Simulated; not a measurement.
A calculation on cubic perovskite KTaO₃ returned lattice constant a 4.055 Å, bulk modulus 175 GPa.

For reference: bulk modulus 220 GPa (measured, temperature not stated, no zero-point or thermal correction; as tabulated in Tinte et al. (1998), arXiv:cond-mat/9809379).

Q: Which level of theory produced these numbers?
A) PBEsol-D3(BJ)
B) RPBE
C) r²SCAN
D) HSE06

A: B, RPBE

The others give: HSE06 3.986 Å, 212 GPa; PBEsol-D3(BJ) 3.966 Å, 210 GPa; r²SCAN 3.990 Å, 209 GPa.

Unless a cell is named, each level is at its own relaxed cell (HSE06 12.67, PBEsol-D3(BJ) 12.47, r²SCAN 12.71, RPBE 13.34 Å³/atom).

The program's density-functional and Hartree–Fock values are scalar-relativistic unless marked +SOC, with PAW data made under PBE.
